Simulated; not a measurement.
# B2H2 (singlet): from Hartree-Fock to the top rungs at distance B1–B2 = 3.317 Å, cc-pVTZ, part 2 of 2

Gaussian basis; cc-pVTZ, core rule «outside noble gas», up to 2 orbitals frozen. Earlier steps stand in the parts before.

### Step 7. CCSDT(Q) on UHF

in.yaml reads:

```yaml
crystal:
  periodic: [false, false, false]
  atoms:
    - {symbol: B, position_ang: [0.000000, 0.000000, 1.463882]}
    - {symbol: B, position_ang: [0.000000, 0.000000, -1.853118]}
    - {symbol: H, position_ang: [0.000000, 1.023985, 2.087438]}
    - {symbol: H, position_ang: [0.000000, -1.023985, 2.087438]}
basis:
  gaussian: {orbitals: cc-pVTZ}
magnetization: {spin_polarized: true, initial_magnetization: 0}
correlation: {method: ccsdt_q, electrons: outside_noble_gas}
```

The run is started by

```
$ dft run in.yaml --threads 2 --pin off --events-out ev --progress --plain --max-ram 16896MiB --backend cuda --devices 0, --max-vram 18GiB
```

Log, cut to the lines that bear on the results:

```text
Functional definition: HF
  name "HF"
  cite "Fock, Z. Phys. 61, 126 (1930) doi:10.1007/BF01340294"
  parent pbe
[...]
1053 factors; integrals over basis functions are off by at most 1.9e-7 eV
[...]
mean field -1368.48631085 eV, -50.2909443303 hartree, gradient 2.5e-6 eV, S^2 1.044569; 28 other end points of the search recorded, 0 dependent functions left out
determinant -1368.48631085 eV, -50.2909443303 hartree, with singles and doubles -1373.16410698 eV, -50.4628501674 hartree
determinant -1368.46852050 eV, -50.2902905470 hartree, with singles and doubles -1373.22481344 eV, -50.4650810888 hartree
determinant -1368.46659899 eV, -50.2902199329 hartree, with singles and doubles -1373.28751447 eV, -50.4673853090 hartree
determinant -1368.46621814 eV, -50.2902059369 hartree, with singles and doubles -1373.13976303 eV, -50.4619555439 hartree
[...]
determinant -1368.46852050 eV, -50.2902905470 hartree, with singles and doubles -1373.19243942 eV, -50.4638913653 hartree
determinant -1368.46659899 eV, -50.2902199329 hartree, with singles and doubles -1373.19500399 eV, -50.4639856117 hartree
determinant -1368.46621814 eV, -50.2902059369 hartree, with singles and doubles -1373.01197182 eV, -50.4572593036 hartree
2 core orbitals not correlated: weight in the atoms' cores, before any rotation towards them, 1.000 or more for the frozen orbitals, at most 0.000 for the correlated occupied ones
reference -1368.46659899 eV, -50.2902199329 hartree; 4, 4 occupied and 82, 82 virtual orbitals, 1053 factors
second order -3.55359794 eV of doubles, -0.00000000 eV of singles
cycle   1  -4.24362459 eV  change   -6.9e-1 eV  update   8.1e-2
[...]
cycle  33  -5.06249320 eV  change    8.2e-7 eV  update   7.2e-7
perturbative correction -0.03690252 eV, -0.0013561426 hartree
WARN: these amplitudes may be one of several solutions (largest doubles amplitude 0.50, level shift 0.00 eV)
Total energy: -1373.56599471 eV, -50.4776192692 hartree
```

Run time: 25 s. Hardware: 1 × H100 (card shared with other runs) with 2 threads of AMD EPYC 7R13, shared host; peak host memory 0.89 GiB.

From the report: ⟨S²⟩ of the determinant 0.904 (pure singlet: 0.00); correlation -5.0994 eV; T1 0.101; largest double amplitude 0.50. The determinant of CCSDT(Q) (⟨S²⟩ 0.90) is far from a pure spin state, so its energy mixes those of several spin states; high orders of coupled cluster remove much of that, low ones don't. The report flags that the cluster equations may have other roots.

### Step 8. CASSCF and NEVPT2, 2 electrons in 2 orbitals

in.yaml, as its differences from that of step 7:

```diff
@@ -9,3 +9,2 @@
   gaussian: {orbitals: cc-pVTZ}
-magnetization: {spin_polarized: true, initial_magnetization: 0}
-correlation: {method: ccsdt_q, electrons: outside_noble_gas}
+correlation: {method: sc_nevpt2, electrons: outside_noble_gas, active_space: {window: {electrons: 2, orbitals: 2}}}
```

Same command.

Log:

```text
Functional definition: HF
  name "HF"
  cite "Fock, Z. Phys. 61, 126 (1930) doi:10.1007/BF01340294"
  parent pbe
  exchange = exact_x
  correlation = 0
500 factors; integrals over basis functions are off by at most 1.2e-3 eV
mean field evaluation 1: about -1364.1962 eV, gradient 1.6e1 eV
mean field evaluation 2: about -1364.1955 eV, gradient 1.6e1 eV
mean field evaluation 4: about -1366.8867 eV, gradient 3.2e0 eV
mean field evaluation 8: about -1366.9807 eV, gradient 1.7e-4 eV
mean field -1366.98071489 eV, -50.2356146995 hartree, gradient 2.6e-6 eV, S^2 0.000000; 0 other end points of the search recorded, 0 dependent functions left out; unrestricted orbitals would lower it
reference -1366.98071489 eV, -50.2356146995 hartree; 6, 6 occupied and 82, 82 virtual orbitals, 500 factors
state -1368.67692494 eV, -50.2979492689 hartree
state -1368.67692494 eV, -50.2979492689 hartree; corrected -1372.37224630 eV, -50.4337498244 hartree
Total energy: -1372.37224630 eV, -50.4337498244 hartree
```

Wall time 1.2 s (1 × H100 (card shared with other runs) with 2 threads of AMD EPYC 7R13, shared host); peak host memory 0.77 GiB.

From the report: 4 determinants; active occupations 1.60, 0.40.

### Step 9. CASSCF and MRCISD+Q, 8 electrons in 10 orbitals

in.yaml, as its differences from that of step 8:

```diff
@@ -9,2 +9,2 @@
   gaussian: {orbitals: cc-pVTZ}
-correlation: {method: sc_nevpt2, electrons: outside_noble_gas, active_space: {window: {electrons: 2, orbitals: 2}}}
+correlation: {method: fic_mrcisd_q, electrons: outside_noble_gas, active_space: {window: {electrons: 8, orbitals: 10}, shells: [{species: B, l: s, shell: 2}, {species: B, l: p, shell: 2}, {species: H, l: s, shell: 1}]}}
```

Launched as before.

Log, cut to the lines that bear on the results:

```text
Functional definition: HF
  name "HF"
  cite "Fock, Z. Phys. 61, 126 (1930) doi:10.1007/BF01340294"
  parent pbe
[...]
1053 factors; integrals over basis functions are off by at most 1.9e-7 eV
[...]
mean field -1366.98070922 eV, -50.2356144909 hartree, gradient 1.5e-6 eV, S^2 0.000000; 0 other end points of the search recorded, 0 dependent functions left out; unrestricted orbitals would lower it
reference -1366.98070922 eV, -50.2356144909 hartree; 6, 6 occupied and 82, 82 virtual orbitals, 1053 factors
state -1370.65520365 eV, -50.3706496708 hartree
contracted CI cycle   1: correlation 0.00000000 eV, 0.0000000000 hartree, residual 1.42e1 eV
contracted CI cycle   2: correlation -2.58227818 eV, -0.0948969726 hartree, residual 3.25e0 eV
contracted CI cycle   3: correlation -2.71580764 eV, -0.0998040898 hartree, residual 8.03e-1 eV
contracted CI cycle   4: correlation -2.72370677 eV, -0.1000943776 hartree, residual 1.99e-1 eV
contracted CI cycle   5: correlation -2.72423081 eV, -0.1001136359 hartree, residual 5.63e-2 eV
contracted CI cycle   6: correlation -2.72427247 eV, -0.1001151665 hartree, residual 1.77e-2 eV
contracted CI cycle   7: correlation -2.72427692 eV, -0.1001153301 hartree, residual 6.23e-3 eV
contracted CI cycle   8: correlation -2.72427750 eV, -0.1001153516 hartree, residual 2.17e-3 eV
contracted CI cycle   9: correlation -2.72427757 eV, -0.1001153540 hartree, residual 6.76e-4 eV
state -1370.65520365 eV, -50.3706496708 hartree; corrected -1373.53119116 eV, -50.4763402624 hartree
Total energy: -1373.53119116 eV, -50.4763402624 hartree
Checks for a lower state left out: starts, orbital_swaps
```

Wall time 6 s (1 × H100 (card shared with other runs) with 2 threads of AMD EPYC 7R13, shared host); peak host memory 0.88 GiB.

From the report: 11,148 determinants; active occupations 1.98, 1.98, 1.89, 1.64, 0.36, 0.06, 0.06, 0.02, 0.02, 0.01.

### Step 10. CASSCF and NEVPT2, 8 electrons in 10 orbitals

in.yaml reads:

```yaml
crystal:
  periodic: [false, false, false]
  atoms:
    - {symbol: B, position_ang: [0.000000, 0.000000, 1.463882]}
    - {symbol: B, position_ang: [0.000000, 0.000000, -1.853118]}
    - {symbol: H, position_ang: [0.000000, 1.023985, 2.087438]}
    - {symbol: H, position_ang: [0.000000, -1.023985, 2.087438]}
basis:
  gaussian: {orbitals: cc-pVTZ}
correlation: {method: sc_nevpt2, electrons: outside_noble_gas, active_space: {window: {electrons: 8, orbitals: 10}, shells: [{species: B, l: s, shell: 2}, {species: B, l: p, shell: 2}, {species: H, l: s, shell: 1}]}}
```

Launched as before.

Log:

```text
Functional definition: HF
  name "HF"
  cite "Fock, Z. Phys. 61, 126 (1930) doi:10.1007/BF01340294"
  parent pbe
  exchange = exact_x
  correlation = 0
1053 factors; integrals over basis functions are off by at most 1.9e-7 eV
mean field evaluation 1: about -1364.1962 eV, gradient 1.6e1 eV
mean field evaluation 2: about -1364.1955 eV, gradient 1.6e1 eV
mean field evaluation 4: about -1366.8868 eV, gradient 3.2e0 eV
mean field evaluation 8: about -1366.9805 eV, gradient 1.7e-1 eV
mean field -1366.98070922 eV, -50.2356144909 hartree, gradient 1.5e-6 eV, S^2 0.000000; 0 other end points of the search recorded, 0 dependent functions left out; unrestricted orbitals would lower it
reference -1366.98070922 eV, -50.2356144909 hartree; 6, 6 occupied and 82, 82 virtual orbitals, 1053 factors
state -1370.65520365 eV, -50.3706496708 hartree
state -1370.65520365 eV, -50.3706496708 hartree; corrected -1372.78324095 eV, -50.4488535989 hartree
Total energy: -1372.78324095 eV, -50.4488535989 hartree
Checks for a lower state left out: starts, orbital_swaps
```

Wall time 4.4 s (1 × H100 (card shared with other runs) with 2 threads of AMD EPYC 7R13, shared host); peak host memory 0.78 GiB.

From the report: 11,148 determinants; active occupations 1.98, 1.98, 1.89, 1.64, 0.36, 0.06, 0.06, 0.02, 0.02, 0.01.

### Step 11. How many determinants matter

Natural occupations of the CASSCF valence state about the gap (report; correlated orbitals 1 to 10): 1.977, 1.977, 1.887, 1.637, 0.356, 0.060, 0.060, 0.018, 0.018, 0.009. The count of effectively unpaired electrons, Σ n²(2 − n)², is 0.78; a single determinant of this spin has 0.

### Step 12. Misses and costs

No level here is safe as a reference; RCCSDT(Q) serves as a yardstick only. Rows without a time are mean-field rows or come out of runs for another level: lower rungs of the coupled-cluster runs, CASSCF and MRCISD of the multireference runs, or the Hartree-Fock search. The times of RCCSD(T), UCCSD(T) include forces.

```tsv
method	energy from the lowest RHF (kJ/mol)	from RCCSDT(Q) (kJ/mol)	time
RHF	0.0	+635.3	
UHF	-145.3	+490.0	4.6 s
RMP2	-459.4	+175.9	
UMP2	-486.2	+149.1	
RCCSD	-594.9	+40.4	
UCCSD	-599.6	+35.7	
RCCSD(T)	-629.5	+5.8	12 s
UCCSD(T)	-614.7	+20.6	18 s (GPU)
BCCD(T)	-629.2	+6.1	7.5 s
RCCSDT	-633.1	+2.2	
UCCSDT	-631.8	+3.5	
RCCSDT(Q)	-635.3	0	11 s (GPU)
UCCSDT(Q)	-635.4	-0.1	25 s (GPU)
CASSCF pair	-163.7	+471.6	
NEVPT2 pair	-520.2	+115.1	1.2 s (GPU)
CASSCF valence	-354.5	+280.8	
NEVPT2 valence	-559.9	+75.4	4.4 s (GPU)
MRCISD valence	-617.4	+17.9	
MRCISD+Q valence	-632.0	+3.3	6 s (GPU)
```

Some runs used a GPU and others CPU threads alone; cost is compared among the GPU runs only.

Among the levels timed on like hardware and quicker than the yardstick, those that no quicker one beats, quickest first: NEVPT2 pair (1.2 s, +115.1 kJ/mol); NEVPT2 valence (4.4 s, +75.4 kJ/mol); MRCISD+Q valence (6 s, +3.3 kJ/mol).

The program flags RCCSD(T), BCCD(T), RCCSDT(Q), UCCSDT(Q) as in doubt (see the logs), so the zero of the table is itself unsure.

### Step 13. Outcome

What follows sums up all 2 parts.

| quantity | value |
| --- | --- |
| RCCSDT(Q) from the RHF energy | -6.5843 eV |
| RMP2 from RCCSDT(Q) | +175.9 kJ/mol |
| UMP2 from RCCSDT(Q) | +149.1 kJ/mol |
| RCCSD from RCCSDT(Q) | +40.4 kJ/mol |
| RCCSD(T) from RCCSDT(Q) | +5.8 kJ/mol |
| UCCSD(T) from RCCSDT(Q) | +20.6 kJ/mol |
| UCCSDT(Q) from RCCSDT(Q) | -0.1 kJ/mol |
| NEVPT2 pair from RCCSDT(Q) | +115.1 kJ/mol |
| NEVPT2 valence from RCCSDT(Q) | +75.4 kJ/mol |
| MRCISD+Q valence from RCCSDT(Q) | +3.3 kJ/mol |
| T1 diagnostic | 0.033 |
| effectively unpaired electrons | 0.78 |

**Reading.** RCCSD(T) misses by +5.8 kJ/mol, 0.9 % of the correlation energy. CCSD(T) misses by +5.8 kJ/mol on the restricted determinant and by +20.6 kJ/mol on the unrestricted one; the two need not hold the same state or core. The occupations show static correlation (0.78 effectively unpaired electrons where one determinant has 0). Coupled cluster took another determinant than the lowest Hartree-Fock one. Warnings: restricted reference is unstable; spin contamination; coupled cluster took another determinant than the lowest; large T1 diagnostic.
